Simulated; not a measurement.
P:
```xyz
4
Lattice="1.6489 -5.3438 0.0000 1.6489 5.3438 0.0000 0.0000 0.0000 4.4728" Properties=species:S:1:pos:R:3 pbc="T T T"
P      1.6489     1.0559     2.6193
P      1.6489    -1.0559     1.8535
P      1.6489    -4.2879     4.0899
P      1.6489     4.2879     0.3829
```

Relaxed with r²SCAN+D4. Special points in fractions of this cell's reciprocal vectors: Γ (0.000, 0.000, 0.000); Y (-0.500, 0.500, 0.000); C0 (-0.274, 0.726, 0.000); Σ0 (0.274, 0.274, 0.000); Z (0.000, 0.000, 0.500); A0 (0.274, 0.274, 0.500); E0 (-0.274, 0.726, 0.500); T (-0.500, 0.500, 0.500); S (0.000, 0.500, 0.000); R (0.000, 0.500, 0.500).

**Question.** List the band energies nearest the Fermi level at these points for r²SCAN+D4 in a plane-wave PAW code.

**Answer.** In eV from the Fermi level; about four levels below and three above (degenerate sets whole), none deeper than 8.9 eV; points with the same levels are listed once.

| k | below | above |
|---|---|---|
| Γ | -4.48 -3.13 -2.92 -1.54 | 0.53 1.10 1.94 |
| Y | -4.61 -2.69 -1.83 -0.03 | 0.01 0.77 2.25 |
| C0 | -4.05 -3.75 -2.99 -2.64 | 0.81 0.81 1.15 |
| Z | -3.62 -3.62 -1.76 -1.76 | 1.52 1.52 2.78 2.78 |
| A0 | -5.14 -5.14 -2.06 -2.06 | 1.82 1.82 3.53 3.53 |
| T | -3.02 -3.02 -2.07 -2.07 | 1.45 1.45 2.68 2.68 |
| S | -3.73 -3.73 -2.94 -2.94 | 0.74 0.74 1.37 1.37 |
| R | -5.79 -5.79 -2.15 -2.15 | 1.68 1.68 3.69 3.69 |

Space group Cmce (black phosphorus). The r²SCAN+D4 relaxation kept the symmetry of its start. The measured gap is 0.35 eV (temperature not stated; as given in arXiv:1807.05623), which this level misses. The Fermi level of a semimetal is unsure by some 0.05 eV on such meshes.

Potentials: the earlier of the program's two PAW sets. The files were generated under PBE; for other functionals the program regenerates the frozen cores, and for LDA and PBEsol the local potential too.
